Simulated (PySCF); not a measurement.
# PBE0/6-31G(d) (spherical functions) run of MgO (magnesium oxide)

What is the vertical ionisation energy of MgO (magnesium oxide) at PBE0/6-31G* (spherical functions)? 

The results are computed with PySCF 2.14.0.

## Step 1: Starting point

MgO has 2 atoms, charge 0, and is taken as a singlet. SMILES: `[O]=[Mg]`. The shape comes from GFN2-xTB, which is rough for such elements, and wasn't checked as a minimum.

Bond lengths: O1–Mg2 1.642 Å.

## Step 2: The energy at PBE0/6-31G(d) (spherical functions)

input.py reads:

```python
from pyscf import gto, dft

system = gto.Mole()
system.atom = '''
O    0.000000   0.000000   0.000000
Mg   0.000000   0.000000   1.641970
'''
system.spin = 0
system.basis = '6-31g*'
system.verbose = 4
system.max_memory = 1860
system.build()

calc0 = dft.RKS(system, xc='pbe0')
calc0.conv_tol = 1e-10
calc0.grids.level = 0
calc0.kernel()
if not calc0.converged:
    calc0 = calc0.newton().run(calc0.mo_coeff, calc0.mo_occ)

e_tot = calc0.e_tot
print('Final energy', e_tot)
```

Run with:

```
OMP_NUM_THREADS=1 python input.py
```

Output:

```text
PySCF version 2.14.0

[INPUT] num. atoms = 2
[INPUT] num. electrons = 20
[INPUT] charge = 0
[INPUT] spin (= nelec alpha-beta = 2S) = 0
[INPUT] symmetry False subgroup None
[INPUT] Mole.unit = angstrom
[INPUT] Symbol           X                Y                Z      unit          X                Y                Z       unit  Magmom
[INPUT]  1 O      0.000000000000   0.000000000000   0.000000000000 AA    0.000000000000   0.000000000000   0.000000000000 Bohr   0.0
[INPUT]  2 Mg     0.000000000000   0.000000000000   1.641970000000 AA    0.000000000000   0.000000000000   3.102873604752 Bohr   0.0

nuclear repulsion = 30.9390623752687
number of shells = 14
number of NR pGTOs = 78
number of NR cGTOs = 32
basis = 6-31g*
ecp = {}

******** <class 'pyscf.dft.rks.RKS'> ********
method = RKS
initial guess = minao
damping factor = 0
level_shift factor = 0
DIIS = <class 'pyscf.scf.diis.CDIIS'>
diis_start_cycle = 1
diis_space = 8
diis_damp = 0
SCF conv_tol = 1e-10
SCF conv_tol_grad = None
SCF max_cycles = 50
direct_scf = True
direct_scf_tol = 1e-13
XC library pyscf.dft.libxc version 7.0.0
    S. Lehtola, C. Steigemann, M. J.T. Oliveira, and M. A.L. Marques.,  SoftwareX 7, 1–5 (2018)
XC functionals = pbe0
radial grids:
    Treutler-Ahlrichs [JCP 102, 346 (1995); DOI:10.1063/1.469408] (M4) radial grids

becke partition: Becke, JCP 88, 2547 (1988); DOI:10.1063/1.454033
pruning grids: <function nwchem_prune>
grids dens level: 0
symmetrized grids: False
atomic radii adjust function: <function treutler_atomic_radii_adjust>
small_rho_cutoff = 0
Set gradient conv threshold to 1e-05
Initial guess from minao.
tot grids = 2712
init E= -275.04747903917
  HOMO = -0.430866090331649  LUMO = -0.155462670987679  gap/eV = 7.49411
cycle= 1 E= -274.601502035469  delta_E= 0.446  |g|= 1.23  |ddm|= 1.54
  HOMO = -0.0301732707014358  LUMO = 0.0639356223103795  gap/eV = 2.56083
cycle= 2 E= -267.800178750389  delta_E=  6.8  |g|=  2.9  |ddm|= 3.26
  HOMO = -0.362944226814387  LUMO = -0.114425920887594  gap/eV = 6.76253
cycle= 3 E= -274.79205227453  delta_E= -6.99  |g|= 0.823  |ddm|= 3.18
  HOMO = -0.173499781356996  LUMO = -0.119482457516772  gap/eV = 1.46989
cycle= 4 E= -274.9812492522  delta_E= -0.189  |g|= 0.383  |ddm|= 1.11
  HOMO = -0.186576970857633  LUMO = -0.117518826561975  gap/eV = 1.87917
cycle= 5 E= -274.968254611276  delta_E= 0.013  |g|= 0.445  |ddm|= 0.12
  HOMO = -0.184902742698308  LUMO = -0.117747712742529  gap/eV = 1.82738
cycle= 6 E= -274.967456719349  delta_E= 0.000798  |g|= 0.449  |ddm|= 0.0217
  HOMO = -0.17859051259618  LUMO = -0.118159379906466  gap/eV = 1.64441
cycle= 7 E= -274.932138713047  delta_E= 0.0353  |g|= 0.582  |ddm|= 0.0888
  HOMO = -0.209891465232916  LUMO = -0.123753511419766  gap/eV = 2.34393
cycle= 8 E= -275.012481942545  delta_E= -0.0803  |g|= 0.156  |ddm|= 0.283
  HOMO = -0.223357579603411  LUMO = -0.125542355909071  gap/eV = 2.66169
cycle= 9 E= -275.018669527602  delta_E= -0.00619  |g|= 0.0158  |ddm|= 0.0986
  HOMO = -0.224774113947583  LUMO = -0.125334708774762  gap/eV = 2.70588
cycle= 10 E= -275.01873433154  delta_E= -6.48e-05  |g|= 0.00235  |ddm|= 0.00993
  HOMO = -0.225088723326817  LUMO = -0.125332206739126  gap/eV = 2.71451
cycle= 11 E= -275.018735878161  delta_E= -1.55e-06  |g|= 0.000227  |ddm|= 0.00204
  HOMO = -0.225066194143215  LUMO = -0.125327416381467  gap/eV = 2.71403
cycle= 12 E= -275.018735891515  delta_E= -1.34e-08  |g|= 1.14e-06  |ddm|= 0.000175
  HOMO = -0.225066028824863  LUMO = -0.125327203499331  gap/eV = 2.71403
cycle= 13 E= -275.018735891517  delta_E= -1.14e-12  |g|= 8.52e-07  |ddm|= 5.7e-06
  HOMO = -0.225066469170439  LUMO = -0.125327281781402  gap/eV = 2.71404
Extra cycle  E= -275.018735891512  delta_E= 4.21e-12  |g|= 4.22e-06  |ddm|= 3.64e-06
converged SCF energy = -275.018735891512
Final energy -275.01873589151234
```

It took 0.82 s on 1 thread of Arm Neoverse V1, shared host; peak memory 0.11 GiB.

## Step 3: The doublet cation, same level

calc.py reads:

```python
from pyscf import gto, dft

mol = gto.Mole()
mol.atom = [
    ('O', (0.000000, 0.000000, 0.000000)),
    ('Mg', (0.000000, 0.000000, 1.641970)),
]
mol.spin = 1
mol.verbose = 3
mol.charge = 1
mol.basis = '6-31g*'
mol.max_memory = 1860
mol.build()

ks = dft.UKS(mol)
ks.xc = 'pbe0'
ks.conv_tol = 1e-10
ks.grids.level = 0
ks.kernel()
if not ks.converged:
    ks = ks.newton().run(ks.mo_coeff, ks.mo_occ)

e_tot = ks.e_tot
print('Final energy', e_tot)
```

Run with:

```
OMP_NUM_THREADS=1 python calc.py
```

Output:

```text
WARN: HOMO -0.43086609033165 >= LUMO -0.430866090331649

converged SCF energy = -274.735581305177  <S^2> = 0.75687636  2S+1 = 2.0068646
Final energy -274.7355813051767
```

Run time: 0.99 s. Hardware: 1 thread of Arm Neoverse V1, shared host; peak memory 0.11 GiB.

## Step 4: Summary of results

Level: PBE0/6-31G* (spherical functions).

| quantity | value |
| --- | --- |
| singlet MgO: total energy | -275.01874 Eh |
| singlet MgO: dipole moment | 6.57 D |
| singlet MgO: HOMO energy | -6.12 eV |
| singlet MgO: LUMO energy | -3.41 eV |
| singlet MgO: HOMO–LUMO gap | 2.71 eV |
| doublet cation: total energy | -274.73558 Eh |
| doublet cation: HOMO energy (highest over α and β) | -14.07 eV |
| doublet cation: LUMO energy (lowest over α and β) | -9.67 eV |
| doublet cation: ⟨S²⟩ | 0.757 |
| vertical ionisation energy (to the doublet cation) | 7.705 eV |

**Reading.** The vertical ionisation energy comes to 7.71 eV (178 kcal/mol). −ε(HOMO) before ionisation, 6.12 eV, is 1.58 eV below this ionisation energy.
